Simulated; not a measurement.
**BH₄ (doublet): B2PLYP, RPA-PBE over a scan of the distance B1–H4 along a hydrogen transfer, cc-pVDZ**

Aim: run BH₄ (doublet) with these functionals over a scan of the distance B1–H4 along a hydrogen transfer, and hold them against the top wave-function level at the same points.

Method: cc-pVDZ, all electrons in the functionals, frozen cores in the correlation of double hybrids and RPA; program: unnamed code, Gaussian basis.

To be run: B2PLYP, RPA-PBE, at 1.110 Å; 1.194 Å; 1.266 Å; 1.339 Å; 1.412 Å; 1.485 Å; 1.558 Å; 1.631 Å; 1.704 Å.

4 further runs of the same task are left out: 4 for a known fault of the program.

**1. The geometry**

The geometry derives from fragments relaxed apart (PBE0/def2-TZVP) and kept rigid, so it is no stationary point. A hydrogen atom is moved between rigid fragments.

5 atoms, charge 0, spin multiplicity 2.

Atoms are counted from 1 here; the program's logs count them from 0.

Bond lengths: B1–H2 1.193 Å, B1–H3 1.193 Å, B1–H4 1.193 Å. Angles: H2–B1–H3 120.0°, H2–B1–H4 120.0°, H3–B1–H4 120.0°.

No dispersion term is added.

The geometry shown and the zero of energy belong to the point 1.194 Å. The yardstick, FCI, and other wave-function levels (R restricted, U unrestricted, valence and pair active spaces) come from earlier runs.

**2. B2PLYP, 1.110 Å**

The input, in.yaml:

```yaml
crystal:
  periodic: [false, false, false]
  atoms:
    - {symbol: B, position_ang: [-0.160638, 0.000000, 0.000000]}
    - {symbol: H, position_ang: [-0.757372, 1.033571, 0.000000]}
    - {symbol: H, position_ang: [-0.757372, -1.033571, 0.000000]}
    - {symbol: H, position_ang: [0.949362, 0.000000, 0.000000]}
    - {symbol: H, position_ang: [2.288362, 0.000000, 0.000000]}
basis:
  gaussian: {orbitals: cc-pVDZ}
magnetization: {spin_polarized: true, initial_magnetization: 1}
hamiltonian: {xc: {name: B2PLYP}}
correlation: {electrons: outside_noble_gas}
```

Run with:

```
$ dft run in.yaml --threads 1 --pin off --events-out ev --progress --plain --max-ram 2816MiB --backend cpu
```

Log:

```text
Functional definition: B2PLYP
  name "B2PLYP"
  cite "Grimme, J. Chem. Phys. 124, 034108 (2006) doi:10.1063/1.2148954"
  cite "Becke, Phys. Rev. A 38, 3098 (1988) doi:10.1103/PhysRevA.38.3098"
  cite "Lee, Yang & Parr, Phys. Rev. B 37, 785 (1988) doi:10.1103/PhysRevB.37.785"
  parameter a = 0.53
  parameter c = 0.27
  exchange = (1 - a)*b88_x + a*exact_x
  correlation = (1 - c)*lyp_c + c*(mp2_os + mp2_ss)
305 factors; integrals over basis functions are off by at most 1.1e-3 eV
mean field evaluation 1: about -734.5962 eV, gradient 6.3e0 eV
mean field evaluation 2: about -734.5947 eV, gradient 6.3e0 eV
mean field evaluation 4: about -735.0269 eV, gradient 7.5e-1 eV
mean field evaluation 8: about -735.0349 eV, gradient 6.1e-3 eV
mean field -735.03490588 eV, -27.0120345665 hartree, gradient 3.1e-6 eV, S^2 0.752893; 0 other end points of the search recorded, 0 dependent functions left out
1 core orbitals not correlated: weight in the atoms' cores, before any rotation towards them, 1.000 or more for the frozen orbitals, at most 0.000 for the correlated occupied ones
reference -735.03504192 eV, -27.0120395658 hartree; 4, 3 occupied and 29, 30 virtual orbitals, 305 factors
second order -3.18370857 eV of doubles, -0.00000000 eV of singles
Total energy: -735.89464323 eV, -27.0436293314 hartree
```

Wall time 0.46 s (1 thread of AMD EPYC 7R13, shared host).

From the report: ⟨S²⟩ of the determinant 0.753 (pure doublet: 0.75).

**3. B2PLYP, 1.194 Å**

The input, in.yaml:

```yaml
crystal:
  periodic: [false, false, false]
  atoms:
    - {symbol: B, position_ang: [-0.166306, 0.000000, 0.000000]}
    - {symbol: H, position_ang: [-0.763040, 1.033571, 0.000000]}
    - {symbol: H, position_ang: [-0.763040, -1.033571, 0.000000]}
    - {symbol: H, position_ang: [1.027159, 0.000000, 0.000000]}
    - {symbol: H, position_ang: [2.282694, 0.000000, 0.000000]}
basis:
  gaussian: {orbitals: cc-pVDZ}
magnetization: {spin_polarized: true, initial_magnetization: 1}
hamiltonian: {xc: {name: B2PLYP}}
correlation: {electrons: outside_noble_gas}
```

Launched as before.

Log, shortened:

```text
Functional definition: B2PLYP
  name "B2PLYP"
  cite "Grimme, J. Chem. Phys. 124, 034108 (2006) doi:10.1063/1.2148954"
  cite "Becke, Phys. Rev. A 38, 3098 (1988) doi:10.1103/PhysRevA.38.3098"
  cite "Lee, Yang & Parr, Phys. Rev. B 37, 785 (1988) doi:10.1103/PhysRevB.37.785"
[...]
305 factors; integrals over basis functions are off by at most 1.2e-3 eV
[...]
mean field -735.14689232 eV, -27.0161499922 hartree, gradient 4.4e-6 eV, S^2 0.754621; 0 other end points of the search recorded, 0 dependent functions left out
1 core orbitals not correlated: weight in the atoms' cores, before any rotation towards them, 1.000 or more for the frozen orbitals, at most 0.000 for the correlated occupied ones
reference -735.14702822 eV, -27.0161549866 hartree; 4, 3 occupied and 29, 30 virtual orbitals, 305 factors
second order -3.24132355 eV of doubles, -0.00000000 eV of singles
Total energy: -736.02218558 eV, -27.0483164263 hartree
```

It took 0.92 s on 1 thread of AMD EPYC 7R13, shared host.

From the report: ⟨S²⟩ of the determinant 0.755 (pure doublet: 0.75).

**4. B2PLYP, 1.266 Å**

The input, in.yaml:

```yaml
crystal:
  periodic: [false, false, false]
  atoms:
    - {symbol: B, position_ang: [-0.171232, 0.000000, 0.000000]}
    - {symbol: H, position_ang: [-0.767965, 1.033571, 0.000000]}
    - {symbol: H, position_ang: [-0.767965, -1.033571, 0.000000]}
    - {symbol: H, position_ang: [1.094768, 0.000000, 0.000000]}
    - {symbol: H, position_ang: [2.277768, 0.000000, 0.000000]}
basis:
  gaussian: {orbitals: cc-pVDZ}
magnetization: {spin_polarized: true, initial_magnetization: 1}
hamiltonian: {xc: {name: B2PLYP}}
correlation: {electrons: outside_noble_gas}
```

The command is unchanged.

Log, shortened:

```text
Functional definition: B2PLYP
  name "B2PLYP"
  cite "Grimme, J. Chem. Phys. 124, 034108 (2006) doi:10.1063/1.2148954"
  cite "Becke, Phys. Rev. A 38, 3098 (1988) doi:10.1103/PhysRevA.38.3098"
  cite "Lee, Yang & Parr, Phys. Rev. B 37, 785 (1988) doi:10.1103/PhysRevB.37.785"
[...]
305 factors; integrals over basis functions are off by at most 1.2e-3 eV
[...]
mean field -735.12618468 eV, -27.0153890007 hartree, gradient 7.2e-6 eV, S^2 0.756965; 0 other end points of the search recorded, 0 dependent functions left out
1 core orbitals not correlated: weight in the atoms' cores, before any rotation towards them, 1.000 or more for the frozen orbitals, at most 0.000 for the correlated occupied ones
reference -735.12632053 eV, -27.0153939931 hartree; 4, 3 occupied and 29, 30 virtual orbitals, 305 factors
second order -3.29379671 eV of doubles, -0.00000000 eV of singles
Total energy: -736.01564564 eV, -27.0480760881 hartree
```

It took 0.73 s on 1 thread of AMD EPYC 7R13, shared host.

From the report: ⟨S²⟩ of the determinant 0.757 (pure doublet: 0.75).

From 1.194 Å: +0.007 eV.

**5. B2PLYP, 1.339 Å**

The input, in.yaml:

```yaml
crystal:
  periodic: [false, false, false]
  atoms:
    - {symbol: B, position_ang: [-0.176189, 0.000000, 0.000000]}
    - {symbol: H, position_ang: [-0.772923, 1.033571, 0.000000]}
    - {symbol: H, position_ang: [-0.772922, -1.033571, 0.000000]}
    - {symbol: H, position_ang: [1.162811, 0.000000, 0.000000]}
    - {symbol: H, position_ang: [2.272811, 0.000000, 0.000000]}
basis:
  gaussian: {orbitals: cc-pVDZ}
magnetization: {spin_polarized: true, initial_magnetization: 1}
hamiltonian: {xc: {name: B2PLYP}}
correlation: {electrons: outside_noble_gas}
```

The command is unchanged.

Log, shortened:

```text
Functional definition: B2PLYP
  name "B2PLYP"
  cite "Grimme, J. Chem. Phys. 124, 034108 (2006) doi:10.1063/1.2148954"
  cite "Becke, Phys. Rev. A 38, 3098 (1988) doi:10.1103/PhysRevA.38.3098"
  cite "Lee, Yang & Parr, Phys. Rev. B 37, 785 (1988) doi:10.1103/PhysRevB.37.785"
[...]
303 factors; integrals over basis functions are off by at most 1.2e-3 eV
[...]
mean field -735.05465290 eV, -27.0127602561 hartree, gradient 1.3e-6 eV, S^2 0.760117; 0 other end points of the search recorded, 0 dependent functions left out
1 core orbitals not correlated: weight in the atoms' cores, before any rotation towards them, 1.000 or more for the frozen orbitals, at most 0.000 for the correlated occupied ones
reference -735.05478885 eV, -27.0127652522 hartree; 4, 3 occupied and 29, 30 virtual orbitals, 303 factors
second order -3.34275400 eV of doubles, -0.00000000 eV of singles
Total energy: -735.95733243 eV, -27.0459331169 hartree
```

Wall time 0.79 s (1 thread of AMD EPYC 7R13, shared host).

From the report: ⟨S²⟩ of the determinant 0.760 (pure doublet: 0.75).

From 1.194 Å: +0.065 eV.

**6. B2PLYP, 1.412 Å**

The input, in.yaml:

```yaml
crystal:
  periodic: [false, false, false]
  atoms:
    - {symbol: B, position_ang: [-0.181146, 0.000000, 0.000000]}
    - {symbol: H, position_ang: [-0.777880, 1.033571, 0.000000]}
    - {symbol: H, position_ang: [-0.777880, -1.033571, 0.000000]}
    - {symbol: H, position_ang: [1.230854, 0.000000, 0.000000]}
    - {symbol: H, position_ang: [2.267854, 0.000000, 0.000000]}
basis:
  gaussian: {orbitals: cc-pVDZ}
magnetization: {spin_polarized: true, initial_magnetization: 1}
hamiltonian: {xc: {name: B2PLYP}}
correlation: {electrons: outside_noble_gas}
```

Same command.

Log, shortened:

```text
Functional definition: B2PLYP
  name "B2PLYP"
  cite "Grimme, J. Chem. Phys. 124, 034108 (2006) doi:10.1063/1.2148954"
  cite "Becke, Phys. Rev. A 38, 3098 (1988) doi:10.1103/PhysRevA.38.3098"
  cite "Lee, Yang & Parr, Phys. Rev. B 37, 785 (1988) doi:10.1103/PhysRevB.37.785"
[...]
303 factors; integrals over basis functions are off by at most 1.1e-3 eV
[...]
mean field -734.97927825 eV, -27.0099902888 hartree, gradient 1.7e-6 eV, S^2 0.763317; 0 other end points of the search recorded, 0 dependent functions left out
1 core orbitals not correlated: weight in the atoms' cores, before any rotation towards them, 1.000 or more for the frozen orbitals, at most 0.000 for the correlated occupied ones
reference -734.97941437 eV, -27.0099952913 hartree; 4, 3 occupied and 29, 30 virtual orbitals, 303 factors
second order -3.37941684 eV of doubles, -0.00000000 eV of singles
Total energy: -735.89185692 eV, -27.0435269364 hartree
```

Wall time 0.7 s (1 thread of AMD EPYC 7R13, shared host).

From the report: ⟨S²⟩ of the determinant 0.763 (pure doublet: 0.75).

From 1.194 Å: +0.130 eV.

**7. B2PLYP, 1.485 Å**

The input, in.yaml:

```yaml
crystal:
  periodic: [false, false, false]
  atoms:
    - {symbol: B, position_ang: [-0.186104, 0.000000, 0.000000]}
    - {symbol: H, position_ang: [-0.782837, 1.033571, 0.000000]}
    - {symbol: H, position_ang: [-0.782837, -1.033571, 0.000000]}
    - {symbol: H, position_ang: [1.298896, 0.000000, 0.000000]}
    - {symbol: H, position_ang: [2.262896, 0.000000, 0.000000]}
basis:
  gaussian: {orbitals: cc-pVDZ}
magnetization: {spin_polarized: true, initial_magnetization: 1}
hamiltonian: {xc: {name: B2PLYP}}
correlation: {electrons: outside_noble_gas}
```

Same command.

Log, shortened:

```text
Functional definition: B2PLYP
  name "B2PLYP"
  cite "Grimme, J. Chem. Phys. 124, 034108 (2006) doi:10.1063/1.2148954"
  cite "Becke, Phys. Rev. A 38, 3098 (1988) doi:10.1103/PhysRevA.38.3098"
  cite "Lee, Yang & Parr, Phys. Rev. B 37, 785 (1988) doi:10.1103/PhysRevB.37.785"
[...]
303 factors; integrals over basis functions are off by at most 1.0e-3 eV
[...]
mean field -734.93280383 eV, -27.0082823855 hartree, gradient 1.6e-6 eV, S^2 0.764965; 2 other end points of the search recorded, 0 dependent functions left out
1 core orbitals not correlated: weight in the atoms' cores, before any rotation towards them, 1.000 or more for the frozen orbitals, at most 0.000 for the correlated occupied ones
reference -734.93293971 eV, -27.0082873789 hartree; 4, 3 occupied and 29, 30 virtual orbitals, 303 factors
second order -3.39544089 eV of doubles, -0.00000000 eV of singles
Total energy: -735.84970875 eV, -27.0419780197 hartree
```

Wall time 0.79 s (1 thread of AMD EPYC 7R13, shared host).

From the report: ⟨S²⟩ of the determinant 0.765 (pure doublet: 0.75).

From 1.194 Å: +0.172 eV.

**8. B2PLYP, 1.558 Å**

The input, in.yaml:

```yaml
crystal:
  periodic: [false, false, false]
  atoms:
    - {symbol: B, position_ang: [-0.191061, 0.000000, 0.000000]}
    - {symbol: H, position_ang: [-0.787794, 1.033571, 0.000000]}
    - {symbol: H, position_ang: [-0.787794, -1.033571, 0.000000]}
    - {symbol: H, position_ang: [1.366939, 0.000000, 0.000000]}
    - {symbol: H, position_ang: [2.257939, 0.000000, 0.000000]}
basis:
  gaussian: {orbitals: cc-pVDZ}
magnetization: {spin_polarized: true, initial_magnetization: 1}
hamiltonian: {xc: {name: B2PLYP}}
correlation: {electrons: outside_noble_gas}
```

The command is unchanged.

Log, shortened:

```text
Functional definition: B2PLYP
  name "B2PLYP"
  cite "Grimme, J. Chem. Phys. 124, 034108 (2006) doi:10.1063/1.2148954"
  cite "Becke, Phys. Rev. A 38, 3098 (1988) doi:10.1103/PhysRevA.38.3098"
  cite "Lee, Yang & Parr, Phys. Rev. B 37, 785 (1988) doi:10.1103/PhysRevB.37.785"
[...]
303 factors; integrals over basis functions are off by at most 1.0e-3 eV
[...]
mean field -734.92368107 eV, -27.0079471301 hartree, gradient 1.4e-6 eV, S^2 0.763887; 2 other end points of the search recorded, 0 dependent functions left out
1 core orbitals not correlated: weight in the atoms' cores, before any rotation towards them, 1.000 or more for the frozen orbitals, at most 0.000 for the correlated occupied ones
reference -734.92381544 eV, -27.0079520680 hartree; 4, 3 occupied and 29, 30 virtual orbitals, 303 factors
second order -3.38639173 eV of doubles, -0.00000000 eV of singles
Total energy: -735.83814120 eV, -27.0415529202 hartree
```

Run time: 0.58 s. Hardware: 1 thread of AMD EPYC 7R13, shared host.

From the report: ⟨S²⟩ of the determinant 0.764 (pure doublet: 0.75).

From 1.194 Å: +0.184 eV.

**9. B2PLYP, 1.631 Å**

The input, in.yaml:

```yaml
crystal:
  periodic: [false, false, false]
  atoms:
    - {symbol: B, position_ang: [-0.196018, 0.000000, 0.000000]}
    - {symbol: H, position_ang: [-0.792752, 1.033571, 0.000000]}
    - {symbol: H, position_ang: [-0.792752, -1.033571, 0.000000]}
    - {symbol: H, position_ang: [1.434982, 0.000000, 0.000000]}
    - {symbol: H, position_ang: [2.252982, 0.000000, 0.000000]}
basis:
  gaussian: {orbitals: cc-pVDZ}
magnetization: {spin_polarized: true, initial_magnetization: 1}
hamiltonian: {xc: {name: B2PLYP}}
correlation: {electrons: outside_noble_gas}
```

Same command.

Log, shortened:

```text
Functional definition: B2PLYP
  name "B2PLYP"
  cite "Grimme, J. Chem. Phys. 124, 034108 (2006) doi:10.1063/1.2148954"
  cite "Becke, Phys. Rev. A 38, 3098 (1988) doi:10.1103/PhysRevA.38.3098"
  cite "Lee, Yang & Parr, Phys. Rev. B 37, 785 (1988) doi:10.1103/PhysRevB.37.785"
[...]
303 factors; integrals over basis functions are off by at most 1.2e-3 eV
[...]
mean field -734.92664804 eV, -27.0080561643 hartree, gradient 8.2e-6 eV, S^2 0.760800; 2 other end points of the search recorded, 0 dependent functions left out
1 core orbitals not correlated: weight in the atoms' cores, before any rotation towards them, 1.000 or more for the frozen orbitals, at most 0.000 for the correlated occupied ones
reference -734.92677928 eV, -27.0080609873 hartree; 4, 3 occupied and 29, 30 virtual orbitals, 303 factors
second order -3.35381934 eV of doubles, -0.00000000 eV of singles
Total energy: -735.83231050 eV, -27.0413386459 hartree
```

Run time: 0.52 s. Hardware: 1 thread of AMD EPYC 7R13, shared host.

From the report: ⟨S²⟩ of the determinant 0.761 (pure doublet: 0.75).

From 1.194 Å: +0.190 eV.

**10. B2PLYP, 1.704 Å**

The input, in.yaml:

```yaml
crystal:
  periodic: [false, false, false]
  atoms:
    - {symbol: B, position_ang: [-0.200976, 0.000000, 0.000000]}
    - {symbol: H, position_ang: [-0.797709, 1.033571, 0.000000]}
    - {symbol: H, position_ang: [-0.797709, -1.033571, 0.000000]}
    - {symbol: H, position_ang: [1.503024, 0.000000, 0.000000]}
    - {symbol: H, position_ang: [2.248024, 0.000000, 0.000000]}
basis:
  gaussian: {orbitals: cc-pVDZ}
magnetization: {spin_polarized: true, initial_magnetization: 1}
hamiltonian: {xc: {name: B2PLYP}}
correlation: {electrons: outside_noble_gas}
```

Same command.

Log, shortened:

```text
Functional definition: B2PLYP
  name "B2PLYP"
  cite "Grimme, J. Chem. Phys. 124, 034108 (2006) doi:10.1063/1.2148954"
  cite "Becke, Phys. Rev. A 38, 3098 (1988) doi:10.1103/PhysRevA.38.3098"
  cite "Lee, Yang & Parr, Phys. Rev. B 37, 785 (1988) doi:10.1103/PhysRevB.37.785"
[...]
302 factors; integrals over basis functions are off by at most 1.3e-3 eV
[...]
mean field -734.87992054 eV, -27.0063389602 hartree, gradient 9.9e-6 eV, S^2 0.757490; 2 other end points of the search recorded, 0 dependent functions left out
1 core orbitals not correlated: weight in the atoms' cores, before any rotation towards them, 1.000 or more for the frozen orbitals, at most 0.000 for the correlated occupied ones
reference -734.88004783 eV, -27.0063436381 hartree; 4, 3 occupied and 29, 30 virtual orbitals, 302 factors
second order -3.30449455 eV of doubles, -0.00000000 eV of singles
Total energy: -735.77226136 eV, -27.0391318805 hartree
```

It took 0.52 s on 1 thread of AMD EPYC 7R13, shared host.

From the report: ⟨S²⟩ of the determinant 0.757 (pure doublet: 0.75).

From 1.194 Å: +0.250 eV.

**11. RPA-PBE, 1.110 Å**

The input, in.yaml:

```yaml
crystal:
  periodic: [false, false, false]
  atoms:
    - {symbol: B, position_ang: [-0.160638, 0.000000, 0.000000]}
    - {symbol: H, position_ang: [-0.757372, 1.033571, 0.000000]}
    - {symbol: H, position_ang: [-0.757372, -1.033571, 0.000000]}
    - {symbol: H, position_ang: [0.949362, 0.000000, 0.000000]}
    - {symbol: H, position_ang: [2.288362, 0.000000, 0.000000]}
basis:
  gaussian: {orbitals: cc-pVDZ}
magnetization: {spin_polarized: true, initial_magnetization: 1}
hamiltonian: {xc: {name: PBE}}
correlation: {method: rpa, electrons: outside_noble_gas}
```

Launched as before.

Log:

```text
Functional definition: PBE
  name "PBE"
  cite "Perdew, Burke & Ernzerhof, Phys. Rev. Lett. 77, 3865 (1996) doi:10.1103/PhysRevLett.77.3865"
  parent pbe
  parameter kappa = 0.804
  parameter beta = 0.06672455060314922
  exchange = pbe_x(kappa = kappa, mu = beta*pi^2/3)
  correlation = pbe_c(beta = beta)
305 factors; integrals over basis functions are off by at most 1.1e-3 eV
mean field evaluation 1: about -734.1397 eV, gradient 1.2e1 eV
mean field evaluation 2: about -734.1370 eV, gradient 1.2e1 eV
mean field evaluation 4: about -735.3417 eV, gradient 1.0e0 eV
mean field evaluation 8: about -735.3485 eV, gradient 4.9e-3 eV
mean field -735.34854964 eV, -27.0235607620 hartree, gradient 4.3e-6 eV, S^2 0.751422; 0 other end points of the search recorded, 0 dependent functions left out
1 core orbitals not correlated: weight in the atoms' cores, before any rotation towards them, 1.000 or more for the frozen orbitals, at most 0.000 for the correlated occupied ones
reference -730.83905890 eV, -26.8578400340 hartree; 4, 3 occupied and 29, 30 virtual orbitals, 305 factors
Total energy: -736.80758086 eV, -27.0771791705 hartree
```

Run time: 0.43 s. Hardware: 1 thread of AMD EPYC 7R13, shared host.

From the report: ⟨S²⟩ of the determinant 0.751 (pure doublet: 0.75).

**12. RPA-PBE, 1.194 Å**

The input, in.yaml:

```yaml
crystal:
  periodic: [false, false, false]
  atoms:
    - {symbol: B, position_ang: [-0.166306, 0.000000, 0.000000]}
    - {symbol: H, position_ang: [-0.763040, 1.033571, 0.000000]}
    - {symbol: H, position_ang: [-0.763040, -1.033571, 0.000000]}
    - {symbol: H, position_ang: [1.027159, 0.000000, 0.000000]}
    - {symbol: H, position_ang: [2.282694, 0.000000, 0.000000]}
basis:
  gaussian: {orbitals: cc-pVDZ}
magnetization: {spin_polarized: true, initial_magnetization: 1}
hamiltonian: {xc: {name: PBE}}
correlation: {method: rpa, electrons: outside_noble_gas}
```

Launched as before.

Log:

```text
Functional definition: PBE
  name "PBE"
  cite "Perdew, Burke & Ernzerhof, Phys. Rev. Lett. 77, 3865 (1996) doi:10.1103/PhysRevLett.77.3865"
  parent pbe
  parameter kappa = 0.804
  parameter beta = 0.06672455060314922
  exchange = pbe_x(kappa = kappa, mu = beta*pi^2/3)
  correlation = pbe_c(beta = beta)
305 factors; integrals over basis functions are off by at most 1.2e-3 eV
mean field evaluation 1: about -734.4324 eV, gradient 1.1e1 eV
mean field evaluation 2: about -734.4295 eV, gradient 1.1e1 eV
mean field evaluation 4: about -735.5117 eV, gradient 1.2e0 eV
mean field evaluation 8: about -735.5220 eV, gradient 8.1e-3 eV
mean field -735.52195164 eV, -27.0299331681 hartree, gradient 6.0e-6 eV, S^2 0.752072; 0 other end points of the search recorded, 0 dependent functions left out
1 core orbitals not correlated: weight in the atoms' cores, before any rotation towards them, 1.000 or more for the frozen orbitals, at most 0.000 for the correlated occupied ones
reference -730.88478277 eV, -26.8595203554 hartree; 4, 3 occupied and 29, 30 virtual orbitals, 305 factors
Total energy: -736.94659610 eV, -27.0822878865 hartree
```

Wall time 0.46 s (1 thread of AMD EPYC 7R13, shared host).

From the report: ⟨S²⟩ of the determinant 0.752 (pure doublet: 0.75).

**13. RPA-PBE, 1.266 Å**

The input, in.yaml:

```yaml
crystal:
  periodic: [false, false, false]
  atoms:
    - {symbol: B, position_ang: [-0.171232, 0.000000, 0.000000]}
    - {symbol: H, position_ang: [-0.767965, 1.033571, 0.000000]}
    - {symbol: H, position_ang: [-0.767965, -1.033571, 0.000000]}
    - {symbol: H, position_ang: [1.094768, 0.000000, 0.000000]}
    - {symbol: H, position_ang: [2.277768, 0.000000, 0.000000]}
basis:
  gaussian: {orbitals: cc-pVDZ}
magnetization: {spin_polarized: true, initial_magnetization: 1}
hamiltonian: {xc: {name: PBE}}
correlation: {method: rpa, electrons: outside_noble_gas}
```

Same command.

Log, shortened:

```text
Functional definition: PBE
  name "PBE"
  cite "Perdew, Burke & Ernzerhof, Phys. Rev. Lett. 77, 3865 (1996) doi:10.1103/PhysRevLett.77.3865"
  parent pbe
[...]
305 factors; integrals over basis functions are off by at most 1.2e-3 eV
[...]
mean field -735.55827088 eV, -27.0312678756 hartree, gradient 4.8e-6 eV, S^2 0.752852; 3 other end points of the search recorded, 0 dependent functions left out
1 core orbitals not correlated: weight in the atoms' cores, before any rotation towards them, 1.000 or more for the frozen orbitals, at most 0.000 for the correlated occupied ones
reference -730.80142070 eV, -26.8564568556 hartree; 4, 3 occupied and 29, 30 virtual orbitals, 305 factors
Total energy: -736.94967466 eV, -27.0824010213 hartree
```

It took 1.3 s on 1 thread of AMD EPYC 7R13, shared host.

From the report: ⟨S²⟩ of the determinant 0.753 (pure doublet: 0.75).

From 1.194 Å: -0.003 eV.

(Part 1 of 2 ends here.)
